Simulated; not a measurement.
# BCl+ (doublet): one geometry, many settings at distance B1–Cl2 = 3.574 Å

Aim: run BCl+ (doublet) at one geometry under a spread of methods and options, and see what each costs and gives.

Program: an electronic-structure code, Gaussian basis. Level of theory: the settings change from run to run. These are calculated values, not measurements.

14 further runs of the same task are left out: 14 that didn't finish.

### 1 The system

The geometry derives from a PBE0/def2-TZVP stationary point (not a proven minimum). One bond is set to the value named and the two fragments are kept rigid.

2 atoms, charge 1, spin multiplicity 2.

Atoms are counted from 1 here; the program's logs count them from 0.

No contacts short enough for the rule that draws bonds.

### 2 BCCD on ROHF/6-31G

Input file in.yaml:

```yaml
crystal:
  periodic: [false, false, false]
  atoms:
    - {symbol: B, position_ang: [0.000000, 0.000000, 0.000000]}
    - {symbol: Cl, position_ang: [0.000000, 0.000000, 3.574000]}
basis:
  gaussian: {orbitals: 6-31G}
total_charge: 1
magnetization: {spin_polarized: false, initial_magnetization: 1}
correlation: {method: bccd, electrons: all}
scf: {lower_state_search: full}
output: {forces: true}
```

Command:

```sh
dft run in.yaml --threads 1 --pin off --events-out ev --progress --plain --max-ram 2393MiB
```

The program printed, shortened:

```text
Functional definition: HF
  name "HF"
  cite "Fock, Z. Phys. 61, 126 (1930) doi:10.1007/BF01340294"
  parent pbe
[...]
266 factors; integrals over basis functions are off by at most 2.4e-4 eV
[...]
mean field -13161.64738941 eV, -483.6816202759 hartree, gradient 1.1e-6 eV, S^2 0.750000; 15 other end points of the search recorded, 0 dependent functions left out
[...]
determinant -13161.64738941 eV, -483.6816202759 hartree, with singles and doubles -13164.17944248 eV, -483.7746715099 hartree
determinant -13161.40998604 eV, -483.6728958627 hartree, with singles and doubles -13163.93015579 eV, -483.7655103928 hartree
determinant -13161.64738941 eV, -483.6816202759 hartree, with singles and doubles -13164.17970302 eV, -483.7746810846 hartree
determinant -13161.40998604 eV, -483.6728958627 hartree, with singles and doubles -13163.92996985 eV, -483.7655035596 hartree
reference -13161.64738941 eV, -483.6816202759 hartree; 11, 10 occupied and 11, 12 virtual orbitals, 266 factors
second order -1.62360259 eV of doubles, -0.00311321 eV of singles
cycle   1  -2.53086443 eV  change    1.4e-3 eV  update   3.4e-3
[...]
cycle  15  -2.52862093 eV  change    1.6e-7 eV  update   1.0e-7
[...]
Total energy: -13164.17601034 eV, -483.7745453812 hartree
Atom 0 at     0.000000     0.000000     0.000000 Å, force     0.000000     0.000000     0.172799 eV/Å
Atom 1 at     0.000000     0.000000     3.574000 Å, force    -0.000000     0.000000    -0.172799 eV/Å
Dipole moment:    -0.000000     0.000000    -2.623144 e Å
```

Run time: 4.7 s. Hardware: 1 thread of AMD EPYC 7R43, shared host.

From the report: correlation -2.5286 eV; largest double amplitude 0.16.

### 3 CCSD on ROHF/def2-mTZVP

Input file in.yaml:

```yaml
crystal:
  periodic: [false, false, false]
  atoms:
    - {symbol: B, position_ang: [0.000000, 0.000000, 0.000000]}
    - {symbol: Cl, position_ang: [0.000000, 0.000000, 3.574000]}
basis:
  gaussian: {orbitals: def2-mTZVP}
total_charge: 1
magnetization: {spin_polarized: false, initial_magnetization: 1}
correlation: {method: ccsd, electrons: valence}
accuracy: high
scf: {lower_state_search: full}
```

The command is unchanged.

The program printed, shortened:

```text
Functional definition: HF
  name "HF"
  cite "Fock, Z. Phys. 61, 126 (1930) doi:10.1007/BF01340294"
  parent pbe
[...]
634 factors; integrals over basis functions are off by at most 4.3e-9 eV
[...]
mean field -13162.48734367 eV, -483.7124880256 hartree, gradient 1.9e-8 eV, S^2 0.750000; 15 other end points of the search recorded, 0 dependent functions left out
[...]
determinant -13162.48734367 eV, -483.7124880256 hartree, with singles and doubles -13167.87708060 eV, -483.9105572043 hartree
determinant -13162.23521788 eV, -483.7032225735 hartree, with singles and doubles -13167.62644594 eV, -483.9013465505 hartree
determinant -13162.48734367 eV, -483.7124880256 hartree, with singles and doubles -13167.79187247 eV, -483.9074258633 hartree
determinant -13162.23521788 eV, -483.7032225735 hartree, with singles and doubles -13167.53963514 eV, -483.8981563124 hartree
6 core orbitals not correlated: weight in the atoms' cores, before any rotation towards them, 1.000 or more for the frozen orbitals, at most 0.000 for the correlated occupied ones
reference -13162.48734367 eV, -483.7124880256 hartree; 5, 4 occupied and 30, 31 virtual orbitals, 634 factors
second order -4.11494043 eV of doubles, -0.07754042 eV of singles
cycle   1  -5.30453210 eV  change   -3.3e-6 eV  update   3.8e-6
[...]
cycle  16  -5.30453599 eV  change  -2.6e-10 eV  update  2.4e-10
Total energy: -13167.79187967 eV, -483.9074261278 hartree
```

Run time: 7.5 s. Hardware: 1 thread of AMD EPYC 7R43, shared host.

From the report: correlation -5.3045 eV; T1 0.013; largest double amplitude 0.15.

### 4 MP2 on UHF/def2-SVPD

Input file in.yaml:

```yaml
crystal:
  periodic: [false, false, false]
  atoms:
    - {symbol: B, position_ang: [0.000000, 0.000000, 0.000000]}
    - {symbol: Cl, position_ang: [0.000000, 0.000000, 3.574000]}
basis:
  gaussian: {orbitals: def2-SVPD}
total_charge: 1
magnetization: {spin_polarized: true, initial_magnetization: 1}
correlation: {method: mp2, electrons: outside_noble_gas}
```

Same command.

The program printed, shortened:

```text
Functional definition: HF
  name "HF"
  cite "Fock, Z. Phys. 61, 126 (1930) doi:10.1007/BF01340294"
  parent pbe
[...]
444 factors; integrals over basis functions are off by at most 4.3e-4 eV
[...]
mean field -13157.66855382 eV, -483.5354007649 hartree, gradient 1.2e-8 eV, S^2 0.759986; 13 other end points of the search recorded, 0 dependent functions left out
6 core orbitals not correlated: weight in the atoms' cores, before any rotation towards them, 1.000 or more for the frozen orbitals, at most 0.000 for the correlated occupied ones
reference -13157.66855382 eV, -483.5354007649 hartree; 5, 4 occupied and 36, 37 virtual orbitals, 444 factors
second order -4.19123007 eV of doubles, -0.00000000 eV of singles
Total energy: -13161.85978389 eV, -483.6894256291 hartree
```

It took 4.1 s on 1 thread of AMD EPYC 7R43, shared host.

From the report: ⟨S²⟩ of the determinant 0.760 (pure doublet: 0.75).

### 5 CCSD(T)/cc-pVTZ

Input file in.yaml:

```yaml
crystal:
  periodic: [false, false, false]
  atoms:
    - {symbol: B, position_ang: [0.000000, 0.000000, 0.000000]}
    - {symbol: Cl, position_ang: [0.000000, 0.000000, 3.574000]}
basis:
  gaussian: {orbitals: cc-pVTZ}
total_charge: 1
magnetization: {spin_polarized: true, initial_magnetization: 1}
hamiltonian: {xc: {name: r2SCAN}}
correlation: {method: ccsd_t, electrons: outside_noble_gas}
output: {forces: true}
```

Same command.

The program printed, shortened:

```text
Functional definition: r2SCAN
  name "r2SCAN"
  cite "Furness, Kaplan, Ning, Perdew & Sun, J. Phys. Chem. Lett. 11, 8208 (2020) doi:10.1021/acs.jpclett.0c02405"
  cite "Furness, Kaplan, Ning, Perdew & Sun, J. Phys. Chem. Lett. 11, 9248 (2020) doi:10.1021/acs.jpclett.0c03077"
  parent r2scan
[...]
371 factors; integrals over basis functions are off by at most 9.3e-4 eV
[...]
mean field -13182.64099962 eV, -484.4531212210 hartree, gradient 4.2e-6 eV, S^2 0.772201; 10 other end points of the search recorded, 0 dependent functions left out
6 core orbitals not correlated: weight in the atoms' cores, before any rotation towards them, 1.000 or more for the frozen orbitals, at most 0.000 for the correlated occupied ones
reference -13162.43584889 eV, -483.7105956272 hartree; 5, 4 occupied and 53, 54 virtual orbitals, 371 factors
second order -5.51236564 eV of doubles, -0.29310275 eV of singles
cycle   1  -6.40485258 eV  change   -6.1e-1 eV  update   1.0e-1
[...]
cycle  19  -6.99642476 eV  change    1.8e-7 eV  update   1.2e-7
perturbative correction -0.17504432 eV, -0.0064327603 hartree
[...]
Total energy: -13169.60731797 eV, -483.9741422550 hartree
Atom 0 at     0.000000     0.000000     0.000000 Å, force     0.000000     0.000000     0.255073 eV/Å
Atom 1 at     0.000000     0.000000     3.574000 Å, force    -0.000000     0.000000    -0.255073 eV/Å
Dipole moment:     0.000000     0.000000    -2.523817 e Å
```

It took 36 s on 1 thread of AMD EPYC 7R43, shared host; peak memory 0.26 GiB.

From the report: ⟨S²⟩ of the determinant 0.772 (pure doublet: 0.75); correlation -7.1715 eV; T1 0.053; largest double amplitude 0.15. The orbitals are Kohn-Sham ones, so correlation energy and T1 don't compare with those on Hartree-Fock orbitals.

### 6 CCSDT on UHF/def2-SVPD

Input file in.yaml:

```yaml
crystal:
  periodic: [false, false, false]
  atoms:
    - {symbol: B, position_ang: [0.000000, 0.000000, 0.000000]}
    - {symbol: Cl, position_ang: [0.000000, 0.000000, 3.574000]}
basis:
  gaussian: {orbitals: def2-SVPD}
total_charge: 1
magnetization: {spin_polarized: true, initial_magnetization: 1}
correlation: {method: ccsdt, electrons: outside_noble_gas}
scf: {lower_state_search: full}
```

The command is unchanged.

The program printed, shortened:

```text
Functional definition: HF
  name "HF"
  cite "Fock, Z. Phys. 61, 126 (1930) doi:10.1007/BF01340294"
  parent pbe
[...]
737 factors; integrals over basis functions are off by at most 1.8e-7 eV
[...]
mean field -13157.66855831 eV, -483.5354009297 hartree, gradient 1.6e-8 eV, S^2 0.759989; 19 other end points of the search recorded, 0 dependent functions left out
determinant -13157.66855831 eV, -483.5354009297 hartree, with singles and doubles -13163.05786013 eV, -483.7334541187 hartree
determinant -13157.41038961 eV, -483.5259134053 hartree, with singles and doubles -13162.79960894 eV, -483.7239635624 hartree
determinant -13154.86449664 eV, -483.4323535642 hartree, with singles and doubles -13158.77104720 eV, -483.5759166494 hartree
determinant -13154.85283605 eV, -483.4319250454 hartree, with singles and doubles -13158.75888086 eV, -483.5754695445 hartree
[...]
determinant -13154.58241692 eV, -483.4219873256 hartree, with singles and doubles -13158.46326344 eV, -483.5646058047 hartree
determinant -13154.54658530 eV, -483.4206705379 hartree, with singles and doubles -13158.42593711 eV, -483.5632340874 hartree
determinant -13157.66855831 eV, -483.5354009297 hartree, with singles and doubles -13163.05277775 eV, -483.7332673446 hartree
determinant -13157.41038961 eV, -483.5259134053 hartree, with singles and doubles -13162.79219060 eV, -483.7236909437 hartree
6 core orbitals not correlated: weight in the atoms' cores, before any rotation towards them, 1.000 or more for the frozen orbitals, at most 0.000 for the correlated occupied ones
reference -13157.66855831 eV, -483.5354009297 hartree; 5, 4 occupied and 36, 37 virtual orbitals, 737 factors
second order -4.19128926 eV of doubles, -0.00000000 eV of singles
cycle   1  -4.92566293 eV  change   -7.3e-1 eV  update   8.5e-2
[...]
cycle  26  -5.46146578 eV  change    6.9e-8 eV  update   9.8e-7
Total energy: -13163.13002409 eV, -483.7361060951 hartree
```

Run time: 40 s. Hardware: 1 thread of AMD EPYC 7R43, shared host.

From the report: ⟨S²⟩ of the determinant 0.760 (pure doublet: 0.75); correlation -5.4615 eV; T1 0.012; largest double amplitude 0.16.

### 7 CCSDT on UHF/6-31G

Input file in.yaml:

```yaml
crystal:
  periodic: [false, false, false]
  atoms:
    - {symbol: B, position_ang: [0.000000, 0.000000, 0.000000]}
    - {symbol: Cl, position_ang: [0.000000, 0.000000, 3.574000]}
basis:
  gaussian: {orbitals: 6-31G}
total_charge: 1
magnetization: {spin_polarized: true, initial_magnetization: 1}
correlation: {method: ccsdt, electrons: all}
output: {forces: true}
```

Launched as before.

The program printed, shortened:

```text
Functional definition: HF
  name "HF"
  cite "Fock, Z. Phys. 61, 126 (1930) doi:10.1007/BF01340294"
  parent pbe
[...]
429 factors; integrals over basis functions are off by at most 7.3e-8 eV
[...]
mean field -13161.65392692 eV, -483.6818605250 hartree, gradient 3.3e-6 eV, S^2 0.752011; 18 other end points of the search recorded, 0 dependent functions left out
determinant -13161.65392692 eV, -483.6818605250 hartree, with singles and doubles -13164.17920498 eV, -483.7746627819 hartree
determinant -13161.41616501 eV, -483.6731229360 hartree, with singles and doubles -13163.93201057 eV, -483.7655785549 hartree
determinant -13158.47952782 eV, -483.5652035095 hartree, with singles and doubles -13159.52469860 eV, -483.6036128274 hartree
determinant -13158.46926791 eV, -483.5648264648 hartree, with singles and doubles -13159.51345321 eV, -483.6031995669 hartree
[...]
determinant -13158.19102029 eV, -483.5546010533 hartree, with singles and doubles -13159.17751718 eV, -483.5908541454 hartree
determinant -13161.65392692 eV, -483.6818605250 hartree, with singles and doubles -13164.17960526 eV, -483.7746774919 hartree
determinant -13161.41616501 eV, -483.6731229360 hartree, with singles and doubles -13163.93000361 eV, -483.7655048004 hartree
reference -13161.65392692 eV, -483.6818605250 hartree; 11, 10 occupied and 11, 12 virtual orbitals, 429 factors
second order -1.62299621 eV of doubles, -0.00000000 eV of singles
cycle   1  -2.11056050 eV  change   -4.9e-1 eV  update   8.2e-2
[...]
cycle  30  -2.54150079 eV  change    1.0e-8 eV  update   9.2e-8
[...]
Total energy: -13164.19542772 eV, -483.7752589565 hartree
Atom 0 at     0.000000     0.000000     0.000000 Å, force    -0.000000     0.000000     0.184528 eV/Å
Atom 1 at     0.000000     0.000000     3.574000 Å, force     0.000000    -0.000000    -0.184528 eV/Å
Dipole moment:    -0.000000     0.000000    -2.615611 e Å
```

Run time: 91 s. Hardware: 1 thread of AMD EPYC 7R43, shared host; peak memory 0.5 GiB.

From the report: ⟨S²⟩ of the determinant 0.752 (pure doublet: 0.75); correlation -2.5415 eV; T1 0.006; largest double amplitude 0.16.

### 8 All runs side by side

```
                               level         correlated  functions  energy (eV)   time
                  BCCD on ROHF/6-31G                all         22  -13164.1760  4.7 s
             CCSD on ROHF/def2-mTZVP            valence         41  -13167.7919  7.5 s
                MP2 on UHF/def2-SVPD  outside noble gas         47  -13161.8598  4.1 s
CCSD(T)/cc-pVTZ (on r2SCAN orbitals)  outside noble gas         64  -13169.6073   36 s
              CCSDT on UHF/def2-SVPD  outside noble gas         47  -13163.1300   40 s
                  CCSDT on UHF/6-31G                all         22  -13164.1954   91 s
```

### 9 Outcome

| quantity | value |
| --- | --- |
| runs | 6 |
| quickest | MP2 on UHF/def2-SVPD, 4.1 s |
| slowest | CCSDT on UHF/6-31G, 91 s |

**Reading.** Total energies in different bases, with other cores or another treatment of relativity can't be set against each other. CCSDT on UHF/6-31G took 22 times as long as MP2 on UHF/def2-SVPD; the jobs differ in more than the method.
